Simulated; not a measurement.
# AlBH6Si: a spread of methods and bases

How do the results and run time of AlBH6Si respond when the settings are drawn wide?

Computed with an electronic-structure code, Gaussian basis. Level: the settings change from run to run.

## 1. The relaxed structure

The structure was relaxed beforehand with PBE0-D4 in a triple-zeta def2 set.

SMILES `[BH2][AlH][SiH3]`, 9 atoms, charge 0, spin multiplicity 1.

Atoms are counted from 1 here; the program's logs count them from 0.

Bond lengths: B1–Al2 2.109 Å, B1–H4 1.200 Å, B1–H5 1.200 Å, Al2–Si3 2.466 Å, Al2–H6 1.595 Å, Si3–H7 1.493 Å, Si3–H8 1.491 Å, Si3–H9 1.492 Å. Angles: Al2–B1–H4 122.6°, Al2–B1–H5 122.8°, H4–B1–H5 114.6°, B1–Al2–Si3 120.7°, B1–Al2–H6 121.8°, Si3–Al2–H6 117.5°, Al2–Si3–H7 109.9°, Al2–Si3–H8 113.3°, Al2–Si3–H9 111.9°, H7–Si3–H8 107.0°, H7–Si3–H9 107.1°, H8–Si3–H9 107.4°.

## 2. RPA/aug-cc-pVTZ

Options: multiplicity 3, atoms shaken by 0.03 Å.

in.yaml reads:

```yaml
crystal:
  periodic: [false, false, false]
  atoms:
    - {symbol: B, position_ang: [-1.170022, 1.043509, -1.592564]}
    - {symbol: Al, position_ang: [0.310798, 0.939470, 0.001346]}
    - {symbol: Si, position_ang: [0.632716, -1.218876, 1.179507]}
    - {symbol: H, position_ang: [-0.834774, 0.830330, -2.731105]}
    - {symbol: H, position_ang: [-2.265701, 1.341221, -1.426599]}
    - {symbol: H, position_ang: [1.182147, 2.147805, 0.373611]}
    - {symbol: H, position_ang: [1.944416, -1.773040, 0.748721]}
    - {symbol: H, position_ang: [-0.418967, -2.248135, 0.835264]}
    - {symbol: H, position_ang: [0.704601, -1.001877, 2.616619]}
basis:
  gaussian: {orbitals: aug-cc-pVTZ}
magnetization: {spin_polarized: true, initial_magnetization: 2}
hamiltonian: {xc: {name: HF}}
correlation: {method: rpa}
```

Started as:

```sh
$ dft run in.yaml --threads 2 --pin off --events-out ev --progress --plain --max-ram 4352MiB
```

The program printed:

```text
Functional definition: HF
  name "HF"
  cite "Fock, Z. Phys. 61, 126 (1930) doi:10.1007/BF01340294"
  parent pbe
  exchange = exact_x
  correlation = 0
1585 factors; integrals over basis functions are off by at most 1.5e-3 eV
mean field evaluation 1: about -15205.6080 eV, gradient 1.6e1 eV
mean field evaluation 2: about -15205.6140 eV, gradient 1.6e1 eV
mean field evaluation 4: about -15208.6020 eV, gradient 2.6e0 eV
mean field evaluation 8: about -15208.8604 eV, gradient 1.6e-1 eV
mean field evaluation 16: about -15206.8422 eV, gradient 5.7e0 eV
mean field -15208.86169031 eV, -558.9153581821 hartree, gradient 2.2e-6 eV, S^2 2.021074; 2 other end points of the search recorded, 0 dependent functions left out
11 core orbitals not correlated: weight in the atoms' cores, before any rotation towards them, 1.000 or more for the frozen orbitals, at most 0.000 for the correlated occupied ones
reference -15208.86169031 eV, -558.9153581821 hartree; 9, 7 occupied and 264, 266 virtual orbitals, 1585 factors
Total energy: -15220.74780171 eV, -559.3521647195 hartree
```

Wall time 15 s (2 threads of AMD EPYC 9B14, shared host); peak memory 0.93 GiB.

⟨S²⟩ 2.021.

## 3. wB97X-V/6-31++G**

Set apart from the defaults: charge +1, multiplicity 2.

in.yaml reads:

```yaml
crystal:
  periodic: [false, false, false]
  atoms:
    - {symbol: B, position_ang: [-1.144528, 1.030239, -1.599186]}
    - {symbol: Al, position_ang: [0.282409, 0.910839, -0.051042]}
    - {symbol: Si, position_ang: [0.658787, -1.208274, 1.153160]}
    - {symbol: H, position_ang: [-0.882622, 0.770694, -2.741529]}
    - {symbol: H, position_ang: [-2.291789, 1.324636, -1.404770]}
    - {symbol: H, position_ang: [1.172659, 2.165435, 0.370032]}
    - {symbol: H, position_ang: [1.972256, -1.794053, 0.750799]}
    - {symbol: H, position_ang: [-0.382181, -2.238443, 0.874702]}
    - {symbol: H, position_ang: [0.703408, -1.007270, 2.630634]}
basis:
  gaussian: {orbitals: "6-31++G**"}
total_charge: 1
magnetization: {spin_polarized: true, initial_magnetization: 1}
hamiltonian: {xc: {name: wB97X-V}}
```

The command is unchanged.

The program printed:

```text
Functional definition: wB97X-V
  name "wB97X-V"
  cite "Mardirossian & Head-Gordon, Phys. Chem. Chem. Phys. 16, 9904 (2014) doi:10.1039/C3CP54374A"
  cite "Becke, J. Chem. Phys. 107, 8554 (1997) doi:10.1063/1.475007"
  cite "Vydrov & Van Voorhis, J. Chem. Phys. 133, 244103 (2010) doi:10.1063/1.3521275"
  parameter omega = 0.3/bohr
  parameter cx = 0.167
  parameter cx1 = 0.603
  parameter cx2 = 1.194
  parameter css0 = 0.556
  parameter css1 = -0.257
  parameter cos0 = 1.219
  parameter cos1 = -1.850
  parameter b = 6.0
  parameter c = 0.01
  exchange = spin_sum(e_x_unif_sr(omega)*poly(b97_u_x, 1 - cx, cx1, cx2)) + cx*exact_x_sr(omega) + exact_x_lr(omega)
  correlation = spin_sum(e_c_pw_same_spin*poly(b97_u_same, css0, css1))
      + integral(e_c_pw_opposite_spin*poly(b97_u_opposite, cos0, cos1)) + vv10(b, c)
1011 factors; their error is unknown
286 factors; integrals over basis functions are off by at most 2.4e-5 eV
mean field evaluation 1: about -15233.1483 eV, gradient 1.1e1 eV
mean field evaluation 2: about -15234.1029 eV, gradient 3.5e0 eV
mean field evaluation 4: about -15234.2323 eV, gradient 3.4e-1 eV
mean field evaluation 8: about -15234.2683 eV, gradient 1.6e-1 eV
mean field evaluation 16: about -15234.2686 eV, gradient 1.3e-3 eV
mean field -15234.26857515 eV, -559.8490439787 hartree, gradient 4.1e-5 eV, S^2 0.770198; 2 other end points of the search recorded, 0 dependent functions left out
reference -15234.26857098 eV, -559.8490438252 hartree; 19, 18 occupied and 82, 83 virtual orbitals, 1011 factors
Total energy: -15234.26857098 eV, -559.8490438252 hartree
```

Wall time 8 s (2 threads of AMD EPYC 9B14, shared host).

⟨S²⟩ 0.770.

## 4. r2SCANh/aug-cc-pVTZ

Options: D3(BJ) dispersion.

in.yaml: that of step 3 with these lines changed.

```diff
@@ -13,5 +13,4 @@
 basis:
-  gaussian: {orbitals: "6-31++G**"}
-total_charge: 1
-magnetization: {spin_polarized: true, initial_magnetization: 1}
-hamiltonian: {xc: {name: wB97X-V}}
+  gaussian: {orbitals: aug-cc-pVTZ}
+hamiltonian: {xc: {name: r2SCANh}, dispersion: d3bj}
+output: {forces: true}
```

Same command.

The program printed:

```text
Warning: the engine holds no damping parameters fitted to this dispersion correction and functional, so the run takes those fitted to r2scanh beside the three-body term, which d3bj leaves out (hamiltonian.dispersion, under Limitations)
Functional definition: r2SCANh
  name "r2SCANh"
  cite "Bursch, Neugebauer, Ehlert & Grimme, J. Chem. Phys. 156, 134105 (2022) doi:10.1063/5.0086040"
  cite "Furness, Kaplan, Ning, Perdew & Sun, J. Phys. Chem. Lett. 11, 8208 (2020) doi:10.1021/acs.jpclett.0c02405"
  cite "Furness, Kaplan, Ning, Perdew & Sun, J. Phys. Chem. Lett. 11, 9248 (2020) doi:10.1021/acs.jpclett.0c03077"
  parent r2scan
  parameter a = 0.1
  parameter k0 = 0.174
  parameter k1 = 0.065
  parameter a1 = 4.9479
  exchange = (1 - a)*r2scan_x(k0 = k0, k1 = k1, a1 = a1) + a*exact_x
  correlation = r2scan_c
1305 factors; their error is unknown
mean field evaluation 1: about -15243.0324 eV, gradient 2.5e1 eV
mean field evaluation 2: about -15244.0389 eV, gradient 1.8e1 eV
mean field evaluation 4: about -15245.2593 eV, gradient 1.0e0 eV
mean field evaluation 8: about -15245.2674 eV, gradient 3.1e-1 eV
mean field evaluation 16: about -15245.2676 eV, gradient 2.3e-5 eV
mean field -15245.26755112 eV, -560.2532488902 hartree, gradient 2.3e-5 eV, S^2 0.000000; 0 other end points of the search recorded, 0 dependent functions left out
the calculation of the forces begins
reference -15245.26757351 eV, -560.2532497131 hartree; 19, 19 occupied and 265, 265 virtual orbitals, 1305 factors
Total energy: -15245.31429810 eV, -560.2549668098 hartree
Atom 0 at    -1.144528     1.030239    -1.599186 Å, force    -0.029792     0.004136    -0.033195 eV/Å
Atom 1 at     0.282409     0.910839    -0.051042 Å, force    -0.010640     0.020791    -0.025196 eV/Å
Atom 2 at     0.658787    -1.208274     1.153160 Å, force    -0.006903    -0.004747     0.003150 eV/Å
Atom 3 at    -0.882622     0.770694    -2.741529 Å, force    -0.028998     0.018477     0.072503 eV/Å
Atom 4 at    -2.291789     1.324636    -1.404770 Å, force     0.073944    -0.021971    -0.022184 eV/Å
Atom 5 at     1.172659     2.165435     0.370032 Å, force    -0.005756    -0.016106     0.000348 eV/Å
Atom 6 at     1.972256    -1.794053     0.750799 Å, force    -0.011887     0.002766     0.009037 eV/Å
Atom 7 at    -0.382181    -2.238443     0.874702 Å, force     0.018022     0.005728     0.008333 eV/Å
Atom 8 at     0.703408    -1.007270     2.630634 Å, force     0.002010    -0.009075    -0.012795 eV/Å
Dipole moment:    -0.058282     0.069063    -0.074222 e Å
```

It took 8 s on 2 threads of AMD EPYC 9B14, shared host; peak memory 0.87 GiB.

Largest force 0.080 eV/Å, dipole 0.56 D.

## 5. RPBE/def2-mTZVP

This run has a point charge of -1.00 e beside it.

in.yaml: that of step 4 with these lines changed.

```diff
@@ -13,4 +13,4 @@
 basis:
-  gaussian: {orbitals: aug-cc-pVTZ}
-hamiltonian: {xc: {name: r2SCANh}, dispersion: d3bj}
+  gaussian: {orbitals: def2-mTZVP, point_charges: [{charge: -1.00, position_ang: [6.949, 0.194, -0.803]}]}
+hamiltonian: {xc: {name: RPBE}}
 output: {forces: true}
```

Same command.

The program printed:

```text
Functional definition: RPBE
  name "RPBE"
  cite "Hammer, Hansen & Nørskov, Phys. Rev. B 59, 7413 (1999) doi:10.1103/PhysRevB.59.7413"
  cite "Perdew, Burke & Ernzerhof, Phys. Rev. Lett. 77, 3865 (1996) doi:10.1103/PhysRevLett.77.3865"
  parameter kappa = 0.804
  parameter beta = 0.06672455060314922
  exchange = rpbe_x(kappa = kappa, mu = beta*pi^2/3)
  correlation = pbe_c(beta = beta)
883 factors; their error is unknown
mean field evaluation 1: about -15242.8798 eV, gradient 2.7e1 eV
mean field evaluation 2: about -15242.9430 eV, gradient 2.7e1 eV
mean field evaluation 4: about -15245.9078 eV, gradient 2.2e0 eV
mean field evaluation 8: about -15245.8980 eV, gradient 3.6e-2 eV
mean field -15245.89799826 eV, -560.2764173953 hartree, gradient 4.4e-5 eV, S^2 0.000000; 0 other end points of the search recorded, 0 dependent functions left out
the calculation of the forces begins
reference -15245.89805186 eV, -560.2764193651 hartree; 19, 19 occupied and 62, 62 virtual orbitals, 883 factors
Total energy: -15245.89805186 eV, -560.2764193651 hartree
Atom 0 at    -1.144528     1.030239    -1.599186 Å, force     0.048679     0.013586     0.046426 eV/Å
Atom 1 at     0.282409     0.910839    -0.051042 Å, force     0.151548    -0.019631    -0.078929 eV/Å
Atom 2 at     0.658787    -1.208274     1.153160 Å, force     0.108221     0.077374    -0.087273 eV/Å
Atom 3 at    -0.882622     0.770694    -2.741529 Å, force     0.012293    -0.041657    -0.180302 eV/Å
Atom 4 at    -2.291789     1.324636    -1.404770 Å, force    -0.230368     0.049817    -0.001290 eV/Å
Atom 5 at     1.172659     2.165435     0.370032 Å, force     0.041791     0.193602     0.094365 eV/Å
Atom 6 at     1.972256    -1.794053     0.750799 Å, force     0.153873    -0.079366    -0.051947 eV/Å
Atom 7 at    -0.382181    -2.238443     0.874702 Å, force    -0.220099    -0.206787    -0.011450 eV/Å
Atom 8 at     0.703408    -1.007270     2.630634 Å, force    -0.037166     0.014738     0.276650 eV/Å
Dipole moment:     0.151025     0.069845    -0.061222 e Å
```

Wall time 0.8 s (2 threads of AMD EPYC 9B14, shared host).

Largest force 0.302 eV/Å, dipole 0.85 D.

## 6. PBE0/def2-SVPD

This run has relativity set to scalar, high accuracy.

in.yaml: that of step 5 with these lines changed.

```diff
@@ -13,4 +13,4 @@
 basis:
-  gaussian: {orbitals: def2-mTZVP, point_charges: [{charge: -1.00, position_ang: [6.949, 0.194, -0.803]}]}
-hamiltonian: {xc: {name: RPBE}}
-output: {forces: true}
+  gaussian: {orbitals: def2-SVPD}
+hamiltonian: {xc: {name: PBE0}, pseudopotentials: {relativity: scalar}}
+accuracy: high
```

The command is unchanged.

The program printed:

```text
Functional definition: PBE0
  name "PBE0"
  cite "Adamo & Barone, J. Chem. Phys. 110, 6158 (1999) doi:10.1063/1.478522"
  cite "Perdew, Burke & Ernzerhof, Phys. Rev. Lett. 77, 3865 (1996) doi:10.1103/PhysRevLett.77.3865"
  parent pbe
  parameter a = 0.25
  parameter kappa = 0.804
  parameter beta = 0.06672455060314922
  exchange = (1 - a)*pbe_x(kappa = kappa, mu = beta*pi^2/3) + a*exact_x
  correlation = pbe_c(beta = beta)
2306 factors; integrals over basis functions are off by at most 3.8e-9 eV
mean field evaluation 1: about -15258.5676 eV, gradient 1.7e1 eV
mean field evaluation 2: about -15259.1967 eV, gradient 1.1e1 eV
mean field evaluation 4: about -15259.6960 eV, gradient 4.6e-1 eV
mean field evaluation 8: about -15259.7381 eV, gradient 3.6e-3 eV
mean field evaluation 16: about -15259.7381 eV, gradient 3.2e-6 eV
mean field -15259.73806849 eV, -560.7850305952 hartree, gradient 6.1e-8 eV, S^2 0.000000; 0 other end points of the search recorded, 0 dependent functions left out
reference -15259.73807306 eV, -560.7850307630 hartree; 19, 19 occupied and 97, 97 virtual orbitals, 2306 factors
Total energy: -15259.73807306 eV, -560.7850307630 hartree
Relativity: scalar
```

It took 4.3 s on 2 threads of AMD EPYC 9B14, shared host.

(Continued in part 2 of 2.)
